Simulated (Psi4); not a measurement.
**M06-2X/6-311+G(d,p) run of SO2F2 (sulfuryl fluoride)**

Aim: the vertical electron affinity of SO2F2 (sulfuryl fluoride) at M06-2X/6-311+G**, from 2 runs. 

Program for the calculation: Psi4 1.11.

**Measured values to compare with.**

NIST CCCBDB quotes, for the gas: dipole moment 1.12 D.

The results are compared with them further down.

## (1) The system as given

The species is SO2F2 (5 atoms), meant as a singlet with charge 0. As SMILES, `O=S(=O)(F)F`. The shape is that of a PBE0-D4/def2-TZVP optimisation.

Bond lengths: O1–S2 1.404 Å, S2–O3 1.404 Å, S2–F4 1.539 Å, S2–F5 1.539 Å. Angles: O1–S2–O3 124.9°, O1–S2–F4 108.1°, O1–S2–F5 108.1°, O3–S2–F4 108.1°, O3–S2–F5 108.1°, F4–S2–F5 95.6°.

## (2) The energy at M06-2X/6-311+G(d,p)

Contents of job.py:

```python
import psi4

psi4.set_memory('1600 MB')
psi4.set_num_threads(1)
psi4.set_output_file('f2o2s.out', False)

geom = psi4.geometry("""
O     -0.388200    -0.151100     1.421700
S      0.070900    -0.096900     0.095900
O      1.129600    -0.862200    -0.418700
F     -1.140900    -0.267600    -0.837400
F      0.328600     1.377800    -0.261400
symmetry c1
no_reorient
no_com
""")

options = {'puream': True, 'e_convergence': 1e-09, 'd_convergence': 1e-08, 'scf_type': 'pk', 'dft_radial_points': 99, 'dft_spherical_points': 590}
psi4.set_options(options)

energy_value, wavefunction = psi4.energy("m06-2x/6-311+G**", return_wfn=True)
psi4.oeprop(wavefunction, "QUADRUPOLE", "LOWDIN_CHARGES", "DIPOLE")
print(f'm06-2x/6-311+G** energy: {energy_value:.10f} Eh')
```

The run is started by

```sh
$ python job.py
```

f2o2s.out:

```text
[...]
  Running in c1 symmetry.
[...]
  Nuclear repulsion =  291.836081150759412
[...]
  Multiplicity = 1
[...]
  Nalpha       = 25
  Nbeta        = 25
[...]
    Number of basis functions: 118
[...]
   @RKS iter   1:  -747.92762331142853    7.78601e-01   7.80541e-03 ADIIS/DIIS
[...]
   @RKS iter  11:  -748.21666836904922   -7.12816e-11   8.73000e-09 DIIS
[...]
    Orbital Energies [Eh]
    ---------------------
    Doubly Occupied:
       1A    -90.248651     2A    -25.350274     3A    -25.350252
       4A    -19.703648     5A    -19.703625     6A     -8.584913
       7A     -6.508362     8A     -6.507526     9A     -6.505252
      10A     -1.533320    11A     -1.457200    12A     -1.311250
      13A     -1.239976    14A     -0.855069    15A     -0.766646
      16A     -0.701557    17A     -0.693970    18A     -0.639867
      19A     -0.637774    20A     -0.608003    21A     -0.578953
      22A     -0.531227    23A     -0.520905    24A     -0.475817
      25A     -0.460506
[...]
  @RKS Final Energy:  -748.21666836904922
   => Energetics <=
    Nuclear Repulsion Energy =            291.8360811507594121
    One-Electron Energy =               -1612.1076208777190004
    Two-Electron Energy =                 602.5742258035196528
    DFT Exchange-Correlation Energy =     -30.5193544456092134
    Empirical Dispersion Energy =           0.0000000000000000
    VV10 Nonlocal Energy =                  0.0000000000000000
    Total Energy =                       -748.2166683690492164
[...]
 Multipole Moments:
 ------------------------------------------------------------------------------------
     Multipole            Electronic (a.u.)      Nuclear  (a.u.)        Total (a.u.)
 ------------------------------------------------------------------------------------
 L = 1.  Multiply by 2.5417464519 to convert [e a0] to [Debye]
 Dipole X            :          0.2910429           -0.4631719           -0.1721290
 Dipole Y            :         -0.3978688            0.6330583            0.2351894
 Dipole Z            :          0.3920885           -0.6251214           -0.2330329
 Magnitude           :                                                    0.3731579
 L = 2.  Multiply by 1.3450342976 to convert [e a0^2] to [Debye ang]
 Quadrupole XX       :       -111.9780390           86.3507369          -25.6273021
 Quadrupole XY       :          3.1615184           -2.1774456            0.9840728
[...]
```

On the terminal:

```text
Memory set to   1.490 GiB by Python driver.
  Threads set to 1 by Python driver.
m06-2x/6-311+G** energy: -748.2166683690 Eh
```

It took 25 s on 1 thread of AMD EPYC 9R45 (Zen 5), shared host; peak memory 0.71 GiB.

## (3) The doublet anion at the same level

Contents of input.dat:

```
memory 1600 mb

molecule mol {
  -1 2
  O     -0.73359168    -0.28553762     2.68662363
  S      0.13398158    -0.18311446     0.18122474
  O      2.13463463    -1.62932186    -0.79122833
  F     -2.15598854    -0.50569071    -1.58245666
  F      0.62096400     2.60366465    -0.49397441
  units au
  symmetry c1
}

set {
  reference            uks
  puream               true
  e_convergence        1e-09
  d_convergence        1e-08
  scf_type             pk
  dft_radial_points    99
  dft_spherical_points 590
  maxiter              200
}

result = energy("m06-2x/6-311+G**")
```

The run is started by

```sh
$ psi4 -i input.dat -o output.dat -n 1
```

output.dat:

```text
[...]
  Running in c1 symmetry.
[...]
  Nuclear repulsion =  291.836081374620960
[...]
  Multiplicity = 2
[...]
  Nalpha       = 26
  Nbeta        = 25
[...]
    Number of basis functions: 118
[...]
   @UKS iter   1:  -747.84327636065143    8.62948e-01   8.11138e-03 ADIIS/DIIS
[...]
   @UKS iter  18:  -748.17758475507856   -2.48974e-11   9.12274e-09 DIIS
[...]
   @S^2 Observed:                7.506964866E-01
[...]
    Orbital Energies [Eh]
    ---------------------
    Alpha Occupied:
       1A    -90.048981     2A    -25.153993     3A    -25.153970
       4A    -19.510967     5A    -19.510947     6A     -8.385909
       7A     -6.308104     8A     -6.307779     9A     -6.305828
      10A     -1.340233    11A     -1.265650    12A     -1.122107
      13A     -1.052131    14A     -0.665825    15A     -0.574563
      16A     -0.511301    17A     -0.502711    18A     -0.448289
      19A     -0.446983    20A     -0.416206    21A     -0.393992
      22A     -0.345018    23A     -0.332231    24A     -0.287116
      25A     -0.272750    26A      0.060975
    Alpha Virtual:
[...]
  @UKS Final Energy:  -748.17758475507856
   => Energetics <=
    Nuclear Repulsion Energy =            291.8360813746209601
    One-Electron Energy =               -1621.7226906388373209
    Two-Electron Energy =                 612.3076845515524838
    DFT Exchange-Correlation Energy =     -30.5986600424146857
    Empirical Dispersion Energy =           0.0000000000000000
    VV10 Nonlocal Energy =                  0.0000000000000000
    Total Energy =                       -748.1775847550785556
[...]
 Multipole Moments:
 ------------------------------------------------------------------------------------
     Multipole            Electronic (a.u.)      Nuclear  (a.u.)        Total (a.u.)
 ------------------------------------------------------------------------------------
 L = 1.  Multiply by 2.5417464519 to convert [e a0] to [Debye]
 Dipole X            :         -0.7931496            0.7479968           -0.0451527
 Dipole Y            :          1.0841948           -1.0223140            0.0618808
 Dipole Z            :         -1.0727928            1.0118444           -0.0609483
 Magnitude           :                                                    0.0978913
[...]
```

It took 61 s on 1 thread of AMD EPYC 9R45 (Zen 5), shared host; peak memory 0.7 GiB.

## (4) What came out

Level: M06-2X/6-311+G**.

| quantity | value |
| --- | --- |
| singlet SO2F2: total energy | -748.21667 Eh |
| singlet SO2F2: dipole moment | 0.95 D |
| singlet SO2F2: HOMO energy | -12.53 eV |
| singlet SO2F2: LUMO energy | -0.21 eV |
| singlet SO2F2: HOMO–LUMO gap | 12.33 eV |
| doublet anion: total energy | -748.17758 Eh |
| doublet anion: HOMO energy (highest over α and β) | 1.66 eV |
| doublet anion: LUMO energy (lowest over α and β) | 3.74 eV |
| doublet anion: ⟨S²⟩ | 0.751 |
| vertical electron affinity (to the doublet anion) | -1.064 eV |

The anion lies 1.06 eV (103 kJ/mol) above the neutral: the electron isn't bound at this level, and such a value depends on the basis. At M06-2X/6-311+G**: Experiment gives 1.12 D for the dipole moment (NIST CCCBDB), so the computed value is 0.17 D (15 %) too low. The HOMO (doublet anion) lies at positive energy, 1.66 eV; only total energies tell whether the electron is bound.
